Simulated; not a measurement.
# C₃H₃NO: one molecule under many settings, part 2 of 2

Gaussian basis; the settings change from run to run. The steps go on from the part before.

## (7) HF/def2-SVPD

Set apart from the defaults: charge -1, multiplicity 2.

Input file in.yaml:

```yaml
crystal:
  periodic: [false, false, false]
  atoms:
    - {symbol: C, position_ang: [-0.352172, -0.578461, 0.699419]}
    - {symbol: C, position_ang: [0.632065, 0.005183, -0.258623]}
    - {symbol: O, position_ang: [1.773682, -0.338072, -0.385391]}
    - {symbol: C, position_ang: [0.099577, 1.098384, -1.099819]}
    - {symbol: N, position_ang: [-0.333509, 1.946527, -1.744396]}
    - {symbol: H, position_ang: [-0.726414, 0.204798, 1.364658]}
    - {symbol: H, position_ang: [0.121209, -1.371896, 1.274297]}
    - {symbol: H, position_ang: [-1.214449, -0.966452, 0.149866]}
basis:
  gaussian: {orbitals: def2-SVPD}
total_charge: -1
magnetization: {spin_polarized: true, initial_magnetization: 1}
hamiltonian: {xc: {name: HF}}
output: {forces: true}
```

Started as:

```sh
> dft run in.yaml --threads 2 --pin off --events-out ev --progress --plain --max-ram 32768MiB --backend cpu
```

What it wrote (excerpt; [...] marks lines left out):

```text
Functional definition: HF
  name "HF"
  cite "Fock, Z. Phys. 61, 126 (1930) doi:10.1007/BF01340294"
  parent pbe
[...]
1264 factors; integrals over basis functions are off by at most 7.8e-4 eV
[...]
mean field -6651.81817182 eV, -244.4498090500 hartree, gradient 2.3e-5 eV, S^2 0.808794; 0 other end points of the search recorded, 0 dependent functions left out
[...]
reference -6651.81817182 eV, -244.4498090500 hartree; 19, 18 occupied and 108, 109 virtual orbitals, 1264 factors
Total energy: -6651.81817182 eV, -244.4498090500 hartree
Atom 0 at    -0.352172    -0.578461     0.699419 Å, force    -0.476608     0.136461     0.060962 eV/Å
Atom 1 at     0.632065     0.005183    -0.258623 Å, force    -4.772042     3.415534    -1.382727 eV/Å
Atom 2 at     1.773682    -0.338072    -0.385391 Å, force     5.373543    -2.020250    -0.205896 eV/Å
Atom 3 at     0.099577     1.098384    -1.099819 Å, force     0.581718    -1.699329     1.406446 eV/Å
Atom 4 at    -0.333509     1.946527    -1.744396 Å, force    -0.347902     0.689791    -0.526058 eV/Å
Atom 5 at    -0.726414     0.204798     1.364658 Å, force    -0.134465    -0.182269     0.344415 eV/Å
Atom 6 at     0.121209    -1.371896     1.274297 Å, force    -0.045897    -0.052117     0.068438 eV/Å
Atom 7 at    -1.214449    -0.966452     0.149866 Å, force    -0.178347    -0.287820     0.234420 eV/Å
Dipole moment:    -0.460578    -0.392894     0.563858 e Å
```

Run time: 3.3 s. Hardware: 2 threads of AMD EPYC 7R13, shared host.

Largest force 6.029 eV/Å, ⟨S²⟩ 0.809.

## (8) wB97M-V/x2c-TZVPPall

This run has atoms shaken by 0.15 Å, high accuracy.

Input file in.yaml:

```yaml
crystal:
  periodic: [false, false, false]
  atoms:
    - {symbol: C, position_ang: [-0.740586, -0.334965, 0.670166]}
    - {symbol: C, position_ang: [0.535349, -0.101121, -0.238688]}
    - {symbol: O, position_ang: [1.572467, -0.472051, -0.592796]}
    - {symbol: C, position_ang: [0.213039, 1.070444, -1.062321]}
    - {symbol: N, position_ang: [-0.557066, 2.015898, -1.519937]}
    - {symbol: H, position_ang: [-0.701109, 0.133624, 1.126594]}
    - {symbol: H, position_ang: [0.111803, -1.501260, 1.318989]}
    - {symbol: H, position_ang: [-1.156362, -0.921173, 0.254424]}
basis:
  gaussian: {orbitals: x2c-TZVPPall}
hamiltonian: {xc: {name: wB97M-V}}
accuracy: high
output: {forces: true}
```

The command is unchanged.

What it wrote (excerpt; [...] marks lines left out):

```text
Functional definition: wB97M-V
  name "wB97M-V"
  cite "Mardirossian & Head-Gordon, J. Chem. Phys. 144, 214110 (2016) doi:10.1063/1.4952647"
  cite "Becke, J. Chem. Phys. 107, 8554 (1997) doi:10.1063/1.475007"
  cite "Vydrov & Van Voorhis, J. Chem. Phys. 133, 244103 (2010) doi:10.1063/1.3521275"
  # Of w^i u^j: cxij and so on, Table III.
[...]
  gx(w, u) = 1 - cx + cx01*u + cx10*w
  gss(w, u) = css00 + css04*u^4 + css10*w + css20*w^2 + css43*w^4*u^3
  gos(w, u) = cos00 + cos10*w + (cos20 + cos21*u)*w^2 + (cos60 + cos61*u)*w^6
[...]
      + integral(e_c_pw_mod_opposite_spin*gos(b97_w_opposite, b97_u_opposite)) + vv10(b, c)
3359 factors; integrals over basis functions are off by at most 7.4e-9 eV
393 factors; integrals over basis functions are off by at most 1.6e-9 eV
[...]
reference -6684.66626609 eV, -245.6569542494 hartree; 18, 18 occupied and 179, 179 virtual orbitals, 3359 factors
Total energy: -6684.66626609 eV, -245.6569542494 hartree
Relativity: scalar
Atom 0 at    -0.740586    -0.334965     0.670166 Å, force    14.570614   -36.993651   -32.645985 eV/Å
Atom 1 at     0.535349    -0.101121    -0.238688 Å, force    -3.998325     3.747288    -1.080050 eV/Å
Atom 2 at     1.572467    -0.472051    -0.592796 Å, force     4.126048    -4.302790     1.036350 eV/Å
Atom 3 at     0.213039     1.070444    -1.062321 Å, force    -9.276390    10.338611    -4.040779 eV/Å
Atom 4 at    -0.557066     2.015898    -1.519937 Å, force     7.196587    -8.194636     3.689695 eV/Å
Atom 5 at    -0.701109     0.133624     1.126594 Å, force     1.217222    44.419035    43.090461 eV/Å
Atom 6 at     0.111803    -1.501260     1.318989 Å, force    -2.398233     2.970737    -0.973765 eV/Å
Atom 7 at    -1.156362    -0.921173     0.254424 Å, force   -11.437523   -11.984594    -9.075928 eV/Å
Dipole moment:    -0.207109    -0.433392     0.486285 e Å
```

It took 40 s on 2 threads of AMD EPYC 7R13, shared host; peak memory 1.4 GiB.

Largest force 61.898 eV/Å, dipole 3.28 D.

## (9) B97M-V/STO-3G

Set apart from the defaults: charge -1, multiplicity 2, restricted open-shell orbitals.

Input file in.yaml:

```yaml
crystal:
  periodic: [false, false, false]
  atoms:
    - {symbol: C, position_ang: [-0.352172, -0.578461, 0.699419]}
    - {symbol: C, position_ang: [0.632065, 0.005183, -0.258623]}
    - {symbol: O, position_ang: [1.773682, -0.338072, -0.385391]}
    - {symbol: C, position_ang: [0.099577, 1.098384, -1.099819]}
    - {symbol: N, position_ang: [-0.333509, 1.946527, -1.744396]}
    - {symbol: H, position_ang: [-0.726414, 0.204798, 1.364658]}
    - {symbol: H, position_ang: [0.121209, -1.371896, 1.274297]}
    - {symbol: H, position_ang: [-1.214449, -0.966452, 0.149866]}
basis:
  gaussian: {orbitals: STO-3G}
total_charge: -1
magnetization: {spin_polarized: false, initial_magnetization: 1}
hamiltonian: {xc: {name: B97M-V}}
```

Same command.

What it wrote (excerpt; [...] marks lines left out):

```text
Functional definition: B97M-V
  name "B97M-V"
  cite "Mardirossian & Head-Gordon, J. Chem. Phys. 142, 074111 (2015) doi:10.1063/1.4907719"
  cite "Becke, J. Chem. Phys. 107, 8554 (1997) doi:10.1063/1.475007"
  cite "Vydrov & Van Voorhis, J. Chem. Phys. 133, 244103 (2010) doi:10.1063/1.3521275"
  # Of w^i u^j: cxij and so on, Table III.
[...]
  gx(w, u) = cx00 + cx01*u + cx02*u^2 + (cx10 + cx11*u)*w
  gss(w, u) = css00 + css02*u^2 + css10*w + (css32*w^3 + css42*w^4)*u^2
  gos(w, u) = cos00 + cos01*u + cos03*u^3 + cos10*w + cos32*w^3*u^2
[...]
      + integral(e_c_pw_mod_opposite_spin*gos(b97_w_opposite, b97_u_opposite)) + vv10(b, c)
395 factors; integrals over basis functions are off by at most 3.9e-5 eV
[...]
mean field -6605.53027407 eV, -242.7487601827 hartree, gradient 5.4e-6 eV, S^2 0.750000; 0 other end points of the search recorded, 0 dependent functions left out
reference -6605.53029837 eV, -242.7487610758 hartree; 19, 18 occupied and 9, 10 virtual orbitals, 395 factors
Total energy: -6605.53029837 eV, -242.7487610758 hartree
```

Run time: 2.1 s. Hardware: 2 threads of AMD EPYC 7R13, shared host.

## (10) r2SCAN/def2-TZVPP

Set apart from the defaults: D4 dispersion.

in.yaml: that of step 9 with these lines changed.

```diff
@@ -12,5 +12,3 @@
 basis:
-  gaussian: {orbitals: STO-3G}
-total_charge: -1
-magnetization: {spin_polarized: false, initial_magnetization: 1}
-hamiltonian: {xc: {name: B97M-V}}
+  gaussian: {orbitals: def2-TZVPP}
+hamiltonian: {xc: {name: r2SCAN}, dispersion: d4}
```

Same command.

What it wrote:

```text
Functional definition: r2SCAN
  name "r2SCAN"
  cite "Furness, Kaplan, Ning, Perdew & Sun, J. Phys. Chem. Lett. 11, 8208 (2020) doi:10.1021/acs.jpclett.0c02405"
  cite "Furness, Kaplan, Ning, Perdew & Sun, J. Phys. Chem. Lett. 11, 9248 (2020) doi:10.1021/acs.jpclett.0c03077"
  parent r2scan
  parameter k0 = 0.174
  parameter k1 = 0.065
  parameter a1 = 4.9479
  exchange = r2scan_x(k0 = k0, k1 = k1, a1 = a1)
  correlation = r2scan_c
1023 factors; their error is unknown
mean field evaluation 1: about -6686.1713 eV, gradient 6.7e1 eV
mean field evaluation 2: about -6675.2954 eV, gradient 9.8e1 eV
mean field evaluation 4: about -6694.6791 eV, gradient 6.0e0 eV
mean field evaluation 8: about -6694.7548 eV, gradient 2.1e-1 eV
mean field evaluation 16: about -6694.7421 eV, gradient 1.2e-3 eV
mean field -6694.74213370 eV, -246.0272355542 hartree, gradient 1.5e-5 eV, S^2 0.000000; 0 other end points of the search recorded, 0 dependent functions left out
reference -6694.74214307 eV, -246.0272358985 hartree; 18, 18 occupied and 179, 179 virtual orbitals, 1023 factors
Total energy: -6694.77561305 eV, -246.0284658975 hartree
```

Run time: 2.8 s. Hardware: 2 threads of AMD EPYC 7R13, shared host.

## (11) The runs in one table

```
               level  charge  multiplicity               geometry  functions  energy (eV)    time
     RPBE/def2-TZVPD      -1             2                relaxed        215    -6699.844    16 s
      r2SCANh/6-31G*       0             1                relaxed         81    -6691.547   2.9 s
    B2GP-PLYP/6-31G*       0             1  relaxed, point charge         81    -6687.872  0.86 s
      wB97M-V/6-31G*       0             1                relaxed         81    -6693.480   3.7 s
      B3LYP5/pcseg-2       0             1                relaxed        192    -6694.913   2.4 s
        HF/def2-SVPD      -1             2                relaxed        127    -6651.818   3.3 s
wB97M-V/x2c-TZVPPall       0             1                 shaken        197    -6684.666    40 s
       B97M-V/STO-3G      -1             2                relaxed         28    -6605.530   2.1 s
   r2SCAN/def2-TZVPP       0             1                relaxed        197    -6694.776   2.8 s
```

## (12) Results

What follows sums up all 2 parts.

```
                                         quantity                       value
                                             runs                           9
                                         quickest    B2GP-PLYP/6-31G*, 0.86 s
                                          slowest  wB97M-V/x2c-TZVPPall, 40 s
spread of total energies, same state and geometry                      3.4 eV
                  dipole, same state and geometry              3.34 to 3.56 D
```

What this shows: Run time spans a factor of 47, from B2GP-PLYP/6-31G* to wB97M-V/x2c-TZVPPall. The jobs differ in tasks and options as well as level. The totals spread over 3 eV; they can't be compared across methods or bases. At that geometry and state the dipole changes by 6 % between the lowest and highest value.
